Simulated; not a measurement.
Rock-salt CaTe, treated with PBE-D3(BJ) (PAW).

Settings: plane-wave cutoff 520 eV, 10×10×10 k mesh, Fermi–Dirac smearing 0.01 eV, scalar-relativistic PAW data made under PBE.

Pressure at four volumes; x = ln(V/31.064 Å³). One pressure is withheld.

```tsv
V (Å³/atom)	x	P (GPa)
29.200	-0.0619	?
29.821	-0.0408	1.84
31.064	0.0000	0.00
32.927	0.0582	-2.15
```

### Question
Pass a parabola P(x) through the three rows shown, estimate the bulk modulus and its pressure derivative near zero pressure, and predict the withheld pressure.

### Answer
Slopes between the rows: (0.00 − (1.84))/(0.0000 − (-0.0408)) = -45.10 and (-2.15 − (0.00))/(0.0582 − (0.0000)) = -36.94 GPa. Their difference over the span 0.0990 is c = 8.16/0.0990 = 82.4 GPa, so P(x) = 1.84 + (-45.10)(x − (-0.0408)) + 82.4 (x − (-0.0408))(x − (0.0000)). At the middle row B = −dP/dx = −[-45.10 + 82.4 × 0.0408] = 41.7 GPa, and B′ = dB/dP = 2c/B = 4.0. At x = -0.0619 the parabola gives 2.90 GPa; the run gives 2.91 GPa. The Birch–Murnaghan fit to the energies at all volumes has B0 = 41.5 GPa and B′ = 4.1.

Measured, for comparison: bulk modulus 41.8 GPa (temperature not stated, no zero-point or thermal correction; as tabulated in Roshan et al. (2021), arXiv:2110.13857). Computed (rounded) less measured: bulk modulus -0.7 %.

Spin–orbit coupling is not included.
